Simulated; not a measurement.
# C2H4N2S: single points with varied inputs

Aim: run C2H4N2S under a spread of inputs, and see what each costs and gives.

Program: an electronic-structure code, Gaussian basis. Level of theory: the settings change from run to run. These are calculated values, not measurements.

### 1 The molecule

The structure was relaxed beforehand with PBE0-D4 in a triple-zeta def2 set.

SMILES `NC(N)=C=S`, 9 atoms, charge 0, spin multiplicity 1.

Atoms are counted from 1 here; the program's logs count them from 0.

Bond lengths: N1–C2 1.403 Å, N1–H6 1.009 Å, N1–H7 1.014 Å, C2–N3 1.403 Å, C2–C4 1.318 Å, N3–H8 1.014 Å, N3–H9 1.009 Å, C4–S5 1.563 Å. Angles: C2–N1–H6 113.1°, C2–N1–H7 111.8°, H6–N1–H7 110.9°, N1–C2–N3 113.4°, N1–C2–C4 123.3°, N3–C2–C4 123.3°, C2–N3–H8 111.8°, C2–N3–H9 113.1°, H8–N3–H9 110.9°, C2–C4–S5 180.0°.

Geometry (Å):

```mol
C2H4N2S
  3D, bonds by distance, orders not assigned

  9  8  0  0  0  0  0  0  0  0999 V2000
   -1.2465   -0.3705    0.4154 N   0  0
    0.0172    0.0322   -0.0419 C   0  0
    1.0780   -0.6074    0.6167 N   0  0
    0.1906    0.9239   -0.9963 C   0  0
    0.3962    1.9817   -2.1288 S   0  0
   -2.0012    0.1678    0.0163 H   0  0
   -1.3984   -1.3633    0.2763 H   0  0
    1.0743   -0.4144    1.6121 H   0  0
    1.9786   -0.3963    0.2131 H   0  0
  1  2  8  0
  2  3  8  0
  2  4  8  0
  4  5  8  0
  1  6  8  0
  1  7  8  0
  3  8  8  0
  3  9  8  0
M  END
```

### 2 wB97X-V/ANO-RCC-VTZP

File in.yaml:

```yaml
crystal:
  periodic: [false, false, false]
  atoms:
    - {symbol: N, position_ang: [-1.246534, -0.370478, 0.415359]}
    - {symbol: C, position_ang: [0.017160, 0.032241, -0.041880]}
    - {symbol: N, position_ang: [1.077996, -0.607364, 0.616681]}
    - {symbol: C, position_ang: [0.190552, 0.923875, -0.996332]}
    - {symbol: S, position_ang: [0.396231, 1.981664, -2.128788]}
    - {symbol: H, position_ang: [-2.001177, 0.167817, 0.016347]}
    - {symbol: H, position_ang: [-1.398397, -1.363283, 0.276267]}
    - {symbol: H, position_ang: [1.074320, -0.414399, 1.612079]}
    - {symbol: H, position_ang: [1.978550, -0.396274, 0.213067]}
basis:
  gaussian: {orbitals: ANO-RCC-VTZP}
hamiltonian: {xc: {name: wB97X-V}}
output: {forces: true}
```

Command:

```console
dft run in.yaml --threads 2 --pin off --events-out ev --progress --plain --max-ram 4352MiB
```

Output:

```text
Functional definition: wB97X-V
  name "wB97X-V"
  cite "Mardirossian & Head-Gordon, Phys. Chem. Chem. Phys. 16, 9904 (2014) doi:10.1039/C3CP54374A"
  cite "Becke, J. Chem. Phys. 107, 8554 (1997) doi:10.1063/1.475007"
  cite "Vydrov & Van Voorhis, J. Chem. Phys. 133, 244103 (2010) doi:10.1063/1.3521275"
  parameter omega = 0.3/bohr
  parameter cx = 0.167
  parameter cx1 = 0.603
  parameter cx2 = 1.194
  parameter css0 = 0.556
  parameter css1 = -0.257
  parameter cos0 = 1.219
  parameter cos1 = -1.850
  parameter b = 6.0
  parameter c = 0.01
  exchange = spin_sum(e_x_unif_sr(omega)*poly(b97_u_x, 1 - cx, cx1, cx2)) + cx*exact_x_sr(omega) + exact_x_lr(omega)
  correlation = spin_sum(e_c_pw_same_spin*poly(b97_u_same, css0, css1))
      + integral(e_c_pw_opposite_spin*poly(b97_u_opposite, cos0, cos1)) + vv10(b, c)
1458 factors; their error is unknown
350 factors; integrals over basis functions are off by at most 1.7e-5 eV
mean field evaluation 1: about -15978.8705 eV, gradient 5.3e1 eV
mean field evaluation 2: about -15979.1156 eV, gradient 5.1e1 eV
mean field evaluation 4: about -15984.3554 eV, gradient 2.5e0 eV
mean field evaluation 8: about -15984.3723 eV, gradient 6.3e-2 eV
mean field evaluation 16: about -15984.3943 eV, gradient 7.8e-3 eV
mean field -15984.39425715 eV, -587.4156543387 hartree, gradient 4.7e-5 eV, S^2 0.000000; 0 other end points of the search recorded, 0 dependent functions left out
the calculation of the forces begins
reference -15984.39425394 eV, -587.4156542209 hartree; 23, 23 occupied and 187, 187 virtual orbitals, 1458 factors
Total energy: -15984.39425394 eV, -587.4156542209 hartree
Relativity: scalar
Atom 0 at    -1.246534    -0.370478     0.415359 Å, force    -0.279841    -0.092707     0.104224 eV/Å
Atom 1 at     0.017160     0.032241    -0.041880 Å, force     0.055071     0.284064    -0.303903 eV/Å
Atom 2 at     1.077996    -0.607364     0.616681 Å, force     0.233828    -0.143999     0.148881 eV/Å
Atom 3 at     0.190552     0.923875    -0.996332 Å, force    -0.035024    -0.183699     0.196486 eV/Å
Atom 4 at     0.396231     1.981664    -2.128788 Å, force     0.023810     0.122485    -0.131102 eV/Å
Atom 5 at    -2.001177     0.167817     0.016347 Å, force    -0.029047    -0.007299    -0.013924 eV/Å
Atom 6 at    -1.398397    -1.363283     0.276267 Å, force     0.007733     0.028672     0.016223 eV/Å
Atom 7 at     1.074320    -0.414399     1.612079 Å, force    -0.005601    -0.016885    -0.028826 eV/Å
Atom 8 at     1.978550    -0.396274     0.213067 Å, force     0.029071     0.009366     0.011940 eV/Å
Dipole moment:    -0.047776    -0.246132     0.263397 e Å
```

It took 29 s on 2 threads of Arm Neoverse V1, shared host; peak memory 0.89 GiB.

Largest force 0.420 eV/Å, dipole 1.75 D.

### 3 CCSD(T)/def2-mTZVP

Options: correlated electrons set to all, high accuracy.

Edit in.yaml of step 2 so:

```diff
@@ -13,4 +13,5 @@
 basis:
-  gaussian: {orbitals: ANO-RCC-VTZP}
-hamiltonian: {xc: {name: wB97X-V}}
-output: {forces: true}
+  gaussian: {orbitals: def2-mTZVP}
+hamiltonian: {xc: {name: HF}}
+correlation: {method: ccsd_t, electrons: all}
+accuracy: high
```

Same command.

Output:

```text
Functional definition: HF
  name "HF"
  cite "Fock, Z. Phys. 61, 126 (1930) doi:10.1007/BF01340294"
  parent pbe
  exchange = exact_x
  correlation = 0
2191 factors; integrals over basis functions are off by at most 7.5e-9 eV
mean field evaluation 1: about -15901.1481 eV, gradient 3.7e1 eV
mean field evaluation 2: about -15901.1530 eV, gradient 3.7e1 eV
mean field evaluation 4: about -15904.4382 eV, gradient 4.4e0 eV
mean field evaluation 8: about -15904.5133 eV, gradient 1.8e-1 eV
mean field evaluation 16: about -15903.6677 eV, gradient 1.9e1 eV
mean field -15904.51385136 eV, -584.4801035707 hartree, gradient 6.1e-8 eV, S^2 0.000000; 0 other end points of the search recorded, 0 dependent functions left out; unrestricted orbitals would lower it
reference -15904.51385136 eV, -584.4801035707 hartree; 23, 23 occupied and 87, 87 virtual orbitals, 2191 factors
second order -22.65111827 eV of doubles, -0.00000000 eV of singles
cycle   1  -22.80244901 eV  change   -1.5e-1 eV  update   1.3e-1
cycle   2  -23.41402026 eV  change   -6.1e-1 eV  update   4.3e-2
cycle   3  -23.60540675 eV  change   -1.9e-1 eV  update   2.5e-2
cycle   4  -23.59471818 eV  change    1.1e-2 eV  update   7.5e-3
cycle   5  -23.59305319 eV  change    1.7e-3 eV  update   4.0e-3
cycle   6  -23.59398046 eV  change   -9.3e-4 eV  update   2.1e-3
cycle   7  -23.59307373 eV  change    9.1e-4 eV  update   1.6e-3
cycle   8  -23.59326757 eV  change   -1.9e-4 eV  update   1.0e-3
cycle   9  -23.59399678 eV  change   -7.3e-4 eV  update   5.0e-4
cycle  10  -23.59375057 eV  change    2.5e-4 eV  update   1.9e-4
cycle  11  -23.59383813 eV  change   -8.8e-5 eV  update   8.7e-5
cycle  12  -23.59386334 eV  change   -2.5e-5 eV  update   4.1e-5
cycle  13  -23.59386955 eV  change   -6.2e-6 eV  update   1.8e-5
cycle  14  -23.59387623 eV  change   -6.7e-6 eV  update   8.3e-6
cycle  15  -23.59387327 eV  change    3.0e-6 eV  update   3.1e-6
cycle  16  -23.59387185 eV  change    1.4e-6 eV  update   1.4e-6
cycle  17  -23.59387127 eV  change    5.8e-7 eV  update   5.9e-7
cycle  18  -23.59387116 eV  change    1.2e-7 eV  update   2.6e-7
cycle  19  -23.59387120 eV  change   -4.3e-8 eV  update   1.3e-7
cycle  20  -23.59387126 eV  change   -6.4e-8 eV  update   8.0e-8
cycle  21  -23.59387129 eV  change   -2.3e-8 eV  update   5.7e-8
cycle  22  -23.59387131 eV  change   -2.3e-8 eV  update   4.5e-8
cycle  23  -23.59387156 eV  change   -2.5e-7 eV  update   2.2e-7
cycle  24  -23.59387159 eV  change   -2.7e-8 eV  update   7.8e-8
cycle  25  -23.59387153 eV  change    5.9e-8 eV  update   3.0e-8
cycle  26  -23.59387153 eV  change  -1.2e-10 eV  update   1.4e-8
cycle  27  -23.59387152 eV  change    9.0e-9 eV  update   9.0e-9
cycle  28  -23.59387152 eV  change   -2.4e-9 eV  update   6.1e-9
cycle  29  -23.59387152 eV  change   -2.8e-9 eV  update   3.1e-9
perturbative correction -0.93136838 eV, -0.0342271566 hartree
Total energy: -15929.03909126 eV, -585.3813895133 hartree
```

It took 1.8 min on 2 threads of Arm Neoverse V1, shared host; peak memory 1.2 GiB.

T1 0.014.

### 4 SVWN5/def2-mTZVPP

Options: the search for lower states set to full.

Edit in.yaml of step 3 so:

```diff
@@ -13,5 +13,5 @@
 basis:
-  gaussian: {orbitals: def2-mTZVP}
-hamiltonian: {xc: {name: HF}}
-correlation: {method: ccsd_t, electrons: all}
-accuracy: high
+  gaussian: {orbitals: def2-mTZVPP}
+hamiltonian: {xc: {name: SVWN5}}
+scf: {lower_state_search: full}
+output: {forces: true}
```

Same command.

Output:

```text
Functional definition: SVWN5
  name "SVWN5"
  cite "Dirac, Proc. Camb. Phil. Soc. 26, 376 (1930) doi:10.1017/S0305004100016108"
  cite "Slater, Phys. Rev. 81, 385 (1951) doi:10.1103/PhysRev.81.385"
  cite "Vosko, Wilk & Nusair, Can. J. Phys. 58, 1200 (1980) doi:10.1139/p80-159"
  exchange = slater_x
  correlation = vwn5_c
1156 factors; their error is unknown
mean field evaluation 1: about -15850.9733 eV, gradient 1.0e2 eV
mean field evaluation 2: about -15638.3093 eV, gradient 2.6e2 eV
mean field evaluation 4: about -15860.1842 eV, gradient 7.3e1 eV
mean field evaluation 8: about -15874.4889 eV, gradient 3.0e-1 eV
mean field evaluation 16: about -15874.4600 eV, gradient 7.4e-4 eV
mean field evaluation 32: about -15837.3500 eV, gradient 6.0e1 eV
mean field -15874.45996442 eV, -583.3756435970 hartree, gradient 2.4e-5 eV, S^2 0.000000; 3 other end points of the search recorded, 0 dependent functions left out
the calculation of the forces begins
reference -15874.45999171 eV, -583.3756445999 hartree; 23, 23 occupied and 110, 110 virtual orbitals, 1156 factors
Total energy: -15874.45999171 eV, -583.3756445999 hartree
Atom 0 at    -1.246534    -0.370478     0.415359 Å, force     0.603931     0.211157     0.181400 eV/Å
Atom 1 at     0.017160     0.032241    -0.041880 Å, force    -0.033210    -0.170101     0.182282 eV/Å
Atom 2 at     1.077996    -0.607364     0.616681 Å, force    -0.579964    -0.087581    -0.313767 eV/Å
Atom 3 at     0.190552     0.923875    -0.996332 Å, force    -0.049123    -0.255760     0.273611 eV/Å
Atom 4 at     0.396231     1.981664    -2.128788 Å, force     0.068696     0.353217    -0.378120 eV/Å
Atom 5 at    -2.001177     0.167817     0.016347 Å, force    -0.414983     0.321992    -0.168807 eV/Å
Atom 6 at    -1.398397    -1.363283     0.276267 Å, force    -0.086207    -0.536855    -0.070879 eV/Å
Atom 7 at     1.074320    -0.414399     1.612079 Å, force     0.001010     0.099381     0.539205 eV/Å
Atom 8 at     1.978550    -0.396274     0.213067 Å, force     0.489850     0.064551    -0.244927 eV/Å
Dipole moment:    -0.048842    -0.251577     0.269219 e Å
```

It took 2.5 s on 2 threads of Arm Neoverse V1, shared host.

Largest force 0.665 eV/Å, dipole 1.79 D.

### 5 PBE0/ANO-RCC-VTZP

This run has D3(BJ) with three-body dispersion, relativity set to none.

Edit in.yaml of step 4 so:

```diff
@@ -13,5 +13,4 @@
 basis:
-  gaussian: {orbitals: def2-mTZVPP}
-hamiltonian: {xc: {name: SVWN5}}
-scf: {lower_state_search: full}
+  gaussian: {orbitals: ANO-RCC-VTZP}
+hamiltonian: {xc: {name: PBE0}, dispersion: d3bjatm, pseudopotentials: {relativity: none}}
 output: {forces: true}
```

The command is unchanged.

Output:

```text
Functional definition: PBE0
  name "PBE0"
  cite "Adamo & Barone, J. Chem. Phys. 110, 6158 (1999) doi:10.1063/1.478522"
  cite "Perdew, Burke & Ernzerhof, Phys. Rev. Lett. 77, 3865 (1996) doi:10.1103/PhysRevLett.77.3865"
  parent pbe
  parameter a = 0.25
  parameter kappa = 0.804
  parameter beta = 0.06672455060314922
  exchange = (1 - a)*pbe_x(kappa = kappa, mu = beta*pi^2/3) + a*exact_x
  correlation = pbe_c(beta = beta)
1498 factors; their error is unknown
mean field evaluation 1: about -15925.9649 eV, gradient 7.6e1 eV
mean field evaluation 2: about -15893.9515 eV, gradient 1.3e2 eV
mean field evaluation 4: about -15937.7993 eV, gradient 1.4e1 eV
mean field evaluation 8: about -15938.3009 eV, gradient 6.5e-2 eV
mean field evaluation 16: about -15938.3630 eV, gradient 2.8e-4 eV
mean field -15938.36297337 eV, -585.7240358609 hartree, gradient 7.5e-5 eV, S^2 0.000000; 0 other end points of the search recorded, 0 dependent functions left out
the calculation of the forces begins
reference -15938.36302390 eV, -585.7240377178 hartree; 23, 23 occupied and 187, 187 virtual orbitals, 1498 factors
WARN: the results are in doubt because the basis set is contracted for relativity, which is off
Total energy: -15938.53315601 eV, -585.7302899575 hartree
Atom 0 at    -1.246534    -0.370478     0.415359 Å, force    -0.037328    -0.009815    -0.008234 eV/Å
Atom 1 at     0.017160     0.032241    -0.041880 Å, force     0.008432     0.044096    -0.047025 eV/Å
Atom 2 at     1.077996    -0.607364     0.616681 Å, force     0.035930     0.002509     0.015776 eV/Å
Atom 3 at     0.190552     0.923875    -0.996332 Å, force    -0.005481    -0.031555     0.033591 eV/Å
Atom 4 at     0.396231     1.981664    -2.128788 Å, force    -0.001251    -0.006449     0.006933 eV/Å
Atom 5 at    -2.001177     0.167817     0.016347 Å, force     0.020151    -0.028454     0.007581 eV/Å
Atom 6 at    -1.398397    -1.363283     0.276267 Å, force    -0.005216     0.037947     0.003104 eV/Å
Atom 7 at     1.074320    -0.414399     1.612079 Å, force     0.011064    -0.007132    -0.036107 eV/Å
Atom 8 at     1.978550    -0.396274     0.213067 Å, force    -0.026302    -0.001148     0.024381 eV/Å
Dipole moment:    -0.048562    -0.250154     0.267704 e Å
In doubt: the basis set is contracted for relativity, which is off
```

Wall time 12 s (2 threads of Arm Neoverse V1, shared host); peak memory 0.7 GiB.

Largest force 0.065 eV/Å, dipole 1.78 D. The log holds a warning on this run.

(Part 1 of 2 ends here.)
